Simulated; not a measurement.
Here is the system:

SnO:
Space group P4/nmm, origin choice 1 (No. 129); a = 3.770 Å, b = 3.770 Å, c = 4.662 Å, α = 90.00°, β = 90.00°, γ = 90.00°

```tsv
atom	site	symmetry	x	y	z
Sn	2c	4mm	0.5000	0.0000	0.2450
O	2a	-4m2	0.0000	0.0000	0.0000
```

This is the LDA-relaxed structure.

Question: All from the unnamed program at the LDA level (PAW), unless another level is named. Estimate the electronic character.

Answer: metallic (no gap).

Question: Next, the formation energy from the elements (no fitted shifts)?

Answer: -1.37 eV/atom.

Question: What about the density of states at the Fermi level?

Answer: 0.06 states/eV per atom (mean over ±0.08 eV).

Symmetry was held in the LDA relaxation; of distortions, only those at the zone centre were tested. A crystal of weakly bound layers computed without a dispersion correction: the cell and the soft elastic constants depend strongly on that. The measured gap is 0.70 eV (temperature not stated; as given in David Waroquiers, Aurélien Lherbier, Anna Miglio et al., Physical Review B (2013), arXiv:1302.6756), which this level misses. The references are the lowest solids computed at this level, not always the standard phases (solids in place of the gases). Spin–orbit coupling is left out wherever it is not named.

Potentials: the later of the program's two PAW sets.
